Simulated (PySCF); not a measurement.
B3LYP has the VWN-RPA correlation part, as in Gaussian. 

The numbers are results of PySCF 2.14.0 with B3LYP-D3(BJ)/def2-TZVP // B3LYP-D3(BJ)/def2-SVP, not measurements.

```python
import json, numpy as np
from pyscf import gto, dft
from fastk import lowrank_exchange
atoms = """
Cl    -1.127576    -1.337592    -0.046223
B      0.000071    -0.000030    -0.000184
Cl    -0.593686     1.646081    -0.025287
Cl     1.721190    -0.308459     0.071692
"""
def scf(charge, spin, dm0=None):
    mol = gto.M(atom=atoms, basis='def2-tzvp', ecp={}, charge=charge, spin=spin, verbose=4, max_memory=10080)
    mf = dft.KS(mol, xc='b3lyp').density_fit(auxbasis="def2-universal-jkfit")
    mf.disp = 'd3bj'
    mf.grids.level = 3
    mf.conv_tol = 1e-8
    mf.max_cycle = 60
    mf.kernel(dm0)
    if not mf.converged:
        mf = mf.newton().run(mf.mo_coeff, mf.mo_occ).undo_soscf()
    return mf
mf = scf(0, 0)
lowrank_exchange(mf)  # same exchange matrices as the stock routine, built faster for response steps
e, occ = np.ravel(mf.mo_energy), np.ravel(mf.mo_occ)
ev = 27.211386245988
occupied, empty = np.sort(e[occ > 0]) * ev, np.sort(e[occ == 0]) * ev
print("highest occupied levels (eV):", np.round(occupied[-6:], 3))
print("lowest empty levels (eV):", np.round(empty[:6], 3))
res = dict(converged=bool(mf.converged), energy=mf.e_tot, dispersion=float(mf.get_dispersion()) if mf.do_disp() else 0.0, nlc=bool(mf.do_nlc()), nao=mf.mol.nao, cycles=mf.cycles,
           occupied=occupied[-8:].tolist(), empty=empty[:8].tolist(), dipole=mf.dip_moment().tolist(), s2=float(mf.spin_square()[0]),
           mulliken=mf.mulliken_pop(verbose=3)[1].tolist(), meta_lowdin=mf.mulliken_meta(verbose=3)[1].tolist())
mf.grids = dft.gen_grid.Grids(mf.mol).set(level=1).build()  # coarser grid for the response steps
for singlet, n in ((True, 6), (False, 3)):
    td = mf.TDA(); td.singlet = singlet; td.nstates = n; td.conv_tol = 1e-4; td.kernel(); td.analyze(verbose=3)
    res["singlets" if singlet else "triplets"] = dict(e=(td.e * ev).tolist(), converged=np.ravel(td.converged).tolist(), f=td.oscillator_strength().tolist() if singlet else None)
dm = mf.make_rdm1()
res["vertical"] = []
for charge, spin in [(1, 1)]:
    ion = scf(charge, spin, np.array([dm / 2, dm / 2]) if dm.ndim == 2 else dm.sum(0))
    res["vertical"].append(dict(charge=charge, spin=spin, energy=ion.e_tot, converged=bool(ion.converged), s2=float(ion.spin_square()[0]), homo=float(np.ravel(ion.mo_energy)[np.ravel(ion.mo_occ) > 0].max() * ev)))
json.dump(res, open("result.json", "w"))
```

Output (fastk is a local helper that only speeds up exchange builds; the second block of atomic charges is the meta-Löwdin one):

```
nuclear repulsion = 228.463818439328
number of shells = 50
number of NR pGTOs = 235
number of NR cGTOs = 142
basis = def2-tzvp
ecp = {}

******** <class 'pyscf.df.df_jk.DFRKS'> ********
method = DFRKS
initial guess = minao
damping factor = 0
level_shift factor = 0
DIIS = <class 'pyscf.scf.diis.CDIIS'>
diis_start_cycle = 1
diis_space = 8
diis_damp = 0
SCF conv_tol = 1e-08
SCF conv_tol_grad = None
SCF max_cycles = 60
direct_scf = False
XC library pyscf.dft.libxc version 7.1.2
    S. Lehtola, C. Steigemann, M. J. T. Oliveira, and M. A. L. Marques,  SoftwareX 7, 1–5 (2018)
XC functionals = b3lyp
    P. J. Stephens, F. J. Devlin, C. F. Chabalowski, and M. J. Frisch,  J. Phys. Chem. 98, 11623 (1994)
radial grids:
    Treutler-Ahlrichs [JCP 102, 346 (1995); DOI:10.1063/1.469408] (M4) radial grids

becke partition: Becke, JCP 88, 2547 (1988); DOI:10.1063/1.454033
grids dens level: 3
symmetrized grids: False
small_rho_cutoff = 0
Initial guess from minao.
tot grids = 70688
******** <class 'pyscf.df.df.DF'> ********
auxbasis = def2-universal-jkfit
Calc dispersion correction with DFTD3.
Parameters: xc=b3lyp, version=d3bj, atm=False
init E= -1406.08595486976
  HOMO = -0.345238647718482  LUMO = -0.082892953316982  gap/eV = 7.13879
cycle= 1 E= -1405.64840059137  delta_E= 0.438  |g|= 0.311  |ddm|= 1.83
  HOMO = -0.30569581459654  LUMO = -0.098212349842079  gap/eV = 5.64591
cycle= 2 E= -1405.61746070241  delta_E= 0.0309  |g|= 0.483  |ddm|= 0.561
  HOMO = -0.316747655408328  LUMO = -0.0645004488340284  gap/eV = 6.86400
cycle= 3 E= -1405.67427780443  delta_E= -0.0568  |g|= 0.0547  |ddm|= 0.315
  HOMO = -0.325783702998557  LUMO = -0.0731023138430587  gap/eV = 6.87581
cycle= 4 E= -1405.6749343063  delta_E= -0.000657  |g|= 0.0211  |ddm|= 0.0605
  HOMO = -0.323997814167068  LUMO = -0.0705225314546425  gap/eV = 6.89741
cycle= 5 E= -1405.67503228802  delta_E= -9.8e-05  |g|= 0.000763  |ddm|= 0.0148
  HOMO = -0.324038626558558  LUMO = -0.0705372793800336  gap/eV = 6.89812
cycle= 6 E= -1405.67503242232  delta_E= -1.34e-07  |g|= 9.65e-05  |ddm|= 0.00104
  HOMO = -0.324023133447632  LUMO = -0.0705180596155053  gap/eV = 6.89822
cycle= 7 E= -1405.67503242414  delta_E= -1.82e-09  |g|= 2.24e-05  |ddm|= 0.000107
  HOMO = -0.324028170266391  LUMO = -0.0705271969393202  gap/eV = 6.89811
Extra cycle  E= -1405.67503242405  delta_E= 8.57e-11  |g|= 2.85e-05  |ddm|= 4.28e-05
converged SCF energy = -1405.67503242405
highest occupied levels (eV): [-11.261  -9.706  -9.706  -9.564  -9.563  -8.817]
lowest empty levels (eV): [-1.919  0.578  1.32   2.323  2.324  3.086]
Calc dispersion correction with DFTD3.
Parameters: xc=b3lyp, version=d3bj, atm=False
Dipole moment(X, Y, Z, Debye):  0.00064, -0.00028, -0.00025
 ** Mulliken atomic charges  **
charge of    0Cl =     -0.09321
charge of    1B =      0.27962
charge of    2Cl =     -0.09327
charge of    3Cl =     -0.09314
 ** Mulliken atomic charges  **
charge of    0Cl =     -0.03433
charge of    1B =      0.10295
charge of    2Cl =     -0.03436
charge of    3Cl =     -0.03426
tot grids = 24128

******** <class 'pyscf.tdscf.rks.TDA'> for <class 'pyscf.df.df_jk.DFRKS'> ********
nstates = 6 singlet
deg_eia_thresh = 1.000e-03
wfnsym = None
conv_tol = 0.0001
eigh lindep = 1e-12
eigh level_shift = 0
eigh max_cycle = 100

Excitation energies (eV)
[5.57257406 6.42036043 6.42042461 7.03019373 7.03065847 8.69737442]

** Singlet excitation energies and oscillator strengths **
Excited State   1:      5.57257 eV    222.49 nm  f=0.0000
Excited State   2:      6.42036 eV    193.11 nm  f=0.0000
Excited State   3:      6.42042 eV    193.11 nm  f=0.0000
Excited State   4:      7.03019 eV    176.36 nm  f=0.1482
Excited State   5:      7.03066 eV    176.35 nm  f=0.1482
Excited State   6:      8.69737 eV    142.55 nm  f=0.0000

******** <class 'pyscf.tdscf.rks.TDA'> for <class 'pyscf.df.df_jk.DFRKS'> ********
nstates = 3 triplet
deg_eia_thresh = 1.000e-03
wfnsym = None
conv_tol = 0.0001
eigh lindep = 1e-12
eigh level_shift = 0
eigh max_cycle = 100

Excitation energies (eV)
[5.39341603 5.92822514 5.9286169 ]

** Triplet excitation energies and oscillator strengths **
Excited State   1:      5.39342 eV    229.88 nm  f=0.0000
Excited State   2:      5.92823 eV    209.14 nm  f=0.0000
Excited State   3:      5.92862 eV    209.13 nm  f=0.0000

nuclear repulsion = 228.463818439328
number of shells = 50
number of NR pGTOs = 235
number of NR cGTOs = 142
basis = def2-tzvp
ecp = {}

******** <class 'pyscf.df.df_jk.DFUKS'> ********
method = DFUKS
initial guess = minao
damping factor = 0
level_shift factor = 0
DIIS = <class 'pyscf.scf.diis.CDIIS'>
diis_start_cycle = 1
diis_space = 8
diis_damp = 0
SCF conv_tol = 1e-08
SCF conv_tol_grad = None
SCF max_cycles = 60
direct_scf = False
number electrons alpha = 28  beta = 27
XC library pyscf.dft.libxc version 7.1.2
    S. Lehtola, C. Steigemann, M. J. T. Oliveira, and M. A. L. Marques,  SoftwareX 7, 1–5 (2018)
XC functionals = b3lyp
    P. J. Stephens, F. J. Devlin, C. F. Chabalowski, and M. J. Frisch,  J. Phys. Chem. 98, 11623 (1994)
radial grids:
    Treutler-Ahlrichs [JCP 102, 346 (1995); DOI:10.1063/1.469408] (M4) radial grids

becke partition: Becke, JCP 88, 2547 (1988); DOI:10.1063/1.454033
grids dens level: 3
symmetrized grids: False
small_rho_cutoff = 0
tot grids = 70688
******** <class 'pyscf.df.df.DF'> ********
auxbasis = def2-universal-jkfit
Calc dispersion correction with DFTD3.
Parameters: xc=b3lyp, version=d3bj, atm=False
init E= -1405.67503242405
  alpha nocc = 28  HOMO = -0.324024489564838  LUMO = -0.0705176573769748
  beta  nocc = 27  HOMO = -0.351445850144364  LUMO = -0.324024489564838

WARN: HOMO -0.324024489564838 >= LUMO -0.324024489564838

cycle= 1 E= -1405.24119318134  delta_E= 0.434  |g|= 0.183  |ddm|= 0.614
  alpha nocc = 28  HOMO = -0.621679828726261  LUMO = -0.328189184076226
  beta  nocc = 27  HOMO = -0.614347555766851  LUMO = -0.544402828226549
  HOMO = -0.614347555767  LUMO = -0.544402828227  gap/eV = 1.90329
cycle= 2 E= -1405.25479572606  delta_E= -0.0136  |g|= 0.148  |ddm|= 0.408
  alpha nocc = 28  HOMO = -0.58716581212142  LUMO = -0.299068367947498
  beta  nocc = 27  HOMO = -0.577881382472814  LUMO = -0.507428824778859
  HOMO = -0.577881382473  LUMO = -0.507428824779  gap/eV = 1.91711
cycle= 3 E= -1405.26287431909  delta_E= -0.00808  |g|= 0.0147  |ddm|= 0.127
  alpha nocc = 28  HOMO = -0.583290484623935  LUMO = -0.297344520955921
  beta  nocc = 27  HOMO = -0.572692025456115  LUMO = -0.501427603073918
  HOMO = -0.572692025456  LUMO = -0.501427603074  gap/eV = 1.93920
cycle= 4 E= -1405.26289635698  delta_E= -2.2e-05  |g|= 0.013  |ddm|= 0.0198
  alpha nocc = 28  HOMO = -0.583065608969655  LUMO = -0.295095931821411
  beta  nocc = 27  HOMO = -0.571774437472788  LUMO = -0.500646898291517
  HOMO = -0.571774437473  LUMO = -0.500646898292  gap/eV = 1.93548
cycle= 5 E= -1405.26297799275  delta_E= -8.16e-05  |g|= 0.0038  |ddm|= 0.0104
  alpha nocc = 28  HOMO = -0.583459286071011  LUMO = -0.295783232346484
  beta  nocc = 27  HOMO = -0.571762432391807  LUMO = -0.500546530928606
  HOMO = -0.571762432392  LUMO = -0.500546530929  gap/eV = 1.93788
cycle= 6 E= -1405.26298238718  delta_E= -4.39e-06  |g|= 0.00262  |ddm|= 0.00494
  alpha nocc = 28  HOMO = -0.583518207664149  LUMO = -0.295844442174452
  beta  nocc = 27  HOMO = -0.571877640124375  LUMO = -0.500549259777536
  HOMO = -0.571877640124  LUMO = -0.500549259778  gap/eV = 1.94094
cycle= 7 E= -1405.26298661006  delta_E= -4.22e-06  |g|= 0.000668  |ddm|= 0.00329
  alpha nocc = 28  HOMO = -0.583583750269844  LUMO = -0.295837273034966
  beta  nocc = 27  HOMO = -0.571907961251403  LUMO = -0.50055359645345
  HOMO = -0.571907961251  LUMO = -0.500553596453  gap/eV = 1.94165
cycle= 8 E= -1405.26298690486  delta_E= -2.95e-07  |g|= 5.84e-05  |ddm|= 0.000703
  alpha nocc = 28  HOMO = -0.583589554530283  LUMO = -0.295854783455713
  beta  nocc = 27  HOMO = -0.571910939017707  LUMO = -0.500554147616846
  HOMO = -0.571910939018  LUMO = -0.500554147617  gap/eV = 1.94172
cycle= 9 E= -1405.26298690697  delta_E= -2.11e-09  |g|= 1.18e-05  |ddm|= 5.66e-05
  alpha nocc = 28  HOMO = -0.583589514936327  LUMO = -0.295853577849574
  beta  nocc = 27  HOMO = -0.571910925222225  LUMO = -0.50055420881861
  HOMO = -0.571910925222  LUMO = -0.500554208819  gap/eV = 1.94172
Extra cycle  E= -1405.26298690682  delta_E= 1.44e-10  |g|= 2.16e-05  |ddm|= 2.95e-05
converged SCF energy = -1405.26298690682  <S^2> = 0.75403845  2S+1 = 2.0040344
```

Cost: about 40 core-seconds (a rough figure).
